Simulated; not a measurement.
# Te₂Pt: computed property card

Te2Pt:
```xyz
3
Lattice="4.0200 0.0000 0.0000 -2.0100 3.4814 0.0000 0.0000 0.0000 5.0907" Properties=species:S:1:pos:R:3 pbc="T T T"
Te     0.0000     2.3209     1.3403
Te     2.0100     1.1605     3.7504
Pt     0.0000     0.0000     0.0000
```

Space group P-3m1 (No. 164); conventional cell a = b = 4.020 Å, c = 5.091 Å, α = β = 90.00°, γ = 120.00°.

Method: plane-wave PAW LDA. Geometry: relaxed at this level of theory. Other levels are named where they apply.

### Cell and energy

```yaml
volume_per_atom: 23.75 Å³
density: 10.49 g/cm³
Formation energy from the elements (no fitted shifts): -0.42 eV/atom
```

### Electronic structure

```yaml
electronic_character: metallic (no gap)
Density of states at the Fermi level: 0.43 states/eV per atom (mean over ±0.08 eV)
Gap with spin–orbit coupling: none (metallic)
```

### Mechanics

```yaml
Bulk modulus (Birch–Murnaghan fit): 62.7 GPa
Pressure derivative B′: 9.6
```

### Charges

```yaml
bader_charges: Te +0.27, Pt -0.54 e
```

Measured values beside these (the calculation is for a static lattice, so differences also hold thermal and zero-point effects unless the basis says static lattice):

```tsv
quantity	measured	LDA	basis and source
a (Å)	4.026	4.020	temperature not stated; as given in arXiv:2312.15371
c (Å)	5.221	5.091	temperature not stated; as given in arXiv:2312.15371
```

The LDA relaxation kept the symmetry of its start. The run is not spin-polarised. A crystal of weakly bound layers computed without a dispersion correction: the cell and the soft elastic constants depend strongly on that. The references are the lowest solids computed at this level, not always the standard phases. Spin–orbit coupling is left out wherever it is not named.

Potentials: the later of the program's two PAW sets.
